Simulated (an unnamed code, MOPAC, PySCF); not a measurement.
Molecule: acetonitrile, C2H3N, net charge 0, singlet state. SMILES: N#CC
Geometry: optimised at B3LYP-D3(BJ)/def2-TZVP (unnamed code).

PM7 beside other levels, property by property. Set-up: PM7 with its own dispersion and hydrogen-bond terms; non-relativistic; frozen cores in correlated levels; dispersion terms only where a functional's name holds one; LANL2DZ all-electron up to Ne; no spin-orbit coupling; six Cartesian d functions in 6-31G* and its kin unless marked 5d; UHF or UKS for open shells. Basis-set limits of correlation are two-point, X^-3; Hartree-Fock from the larger set. [CCSD(T)-MP2]/basis is that difference in the basis named. First-principles rows: single points at B3LYP-D3(BJ) geometries (unnamed code), with unscaled harmonic terms from B3LYP/6-31G* at its own minima, enthalpies of formation by atomisation with measured atoms. Semi-empirical rows: MOPAC heats of formation at their own minima for 298 K, the proton's as measured; dipoles at the shared geometry. Anions need diffuse functions, which STO-3G, LANL2DZ, def2-SVP, cc-pVDZ and Pople sets without + lack. A high T1 diagnostic makes the coupled-cluster value less sure than usual.

Measured values: Active Thermochemical Tables 1.112 (ions: stationary electron), as tabulated in the package chemicals; G2/97 table in ASE (Curtiss et al.); G2/97 table in ASE (Curtiss et al.); NIST CCCBDB, as tabulated in the package chemicals; they hold spin-orbit and core effects, anharmonicity. Coupled cluster (unnamed code) is a level with limits of its own, used here on species with T1 under 0.025 (0.045 for open shells) and stable references: (a) RI-MP2/CBS(aug-cc-pVTZ,aug-cc-pVQZ)+[CCSD(T)-MP2]/aug-cc-pVTZ; (b) RI-MP2/CBS(cc-pVTZ,cc-pVQZ)+[CCSD(T)-MP2]/cc-pVTZ.

```
property                                                                           PM7 (MOPAC)  BP86/def2-SVP (PySCF)  B3LYP/LANL2DZ (unnamed code)  B3LYP/6-31G* (unnamed code)            to compare with
---------------------------------------------------------------------------------  -----------  ---------------------  ----------------------  ---------------------  -------------------------
C-C bond dissociation enthalpy at 298 K, to [CH3] (CH3) + [C]#N (kcal/mol)               112.5                  123.8                   121.6                  123.5             121.9 measured
enthalpy of formation at 298 K (kcal/mol)                                                 18.2                   -6.8                    53.0                   21.4              18.0 measured
size of the dipole moment (D)                                                             3.78                   3.72                    3.97                   3.80              3.92 measured
proton affinity at N (heteroatom site), enthalpy at 298 K, to CC#[NH+] (kcal/mol)        194.2                  191.3                   193.0                  188.7  186.7 coupled cluster (b)
deprotonation enthalpy (C-H bond) at 298 K, to [CH2-]C#N + H+ (kcal/mol)                 356.2                  380.4                   379.6                  389.1  374.5 coupled cluster (a)
```

As the rows show:
- C-C bond dissociation enthalpy at 298 K, to [CH3] (CH3) + [C]#N: PM7 lies 9.4 kcal/mol below the measured value.
- enthalpy of formation at 298 K: PM7 lies 0.2 kcal/mol above the measured value.
- size of the dipole moment: PM7 lies 0.14 D below the measured value.
- proton affinity at N (heteroatom site), enthalpy at 298 K, to CC#[NH+]: PM7 lies 7.5 kcal/mol above coupled cluster.
- deprotonation enthalpy (C-H bond) at 298 K, to [CH2-]C#N + H+: PM7 lies 18.3 kcal/mol below coupled cluster.

The properties are those with a value to compare with, at most eight drawn at random. No case is left out for the size of its miss. Left out are saddle points of the reference geometry, anions that the best level run finds unbound, excited spin states, species near biochemistry, cases with under five habitual levels, runs that failed or whose electronic state is in doubt, and table entries that another table contradicts.
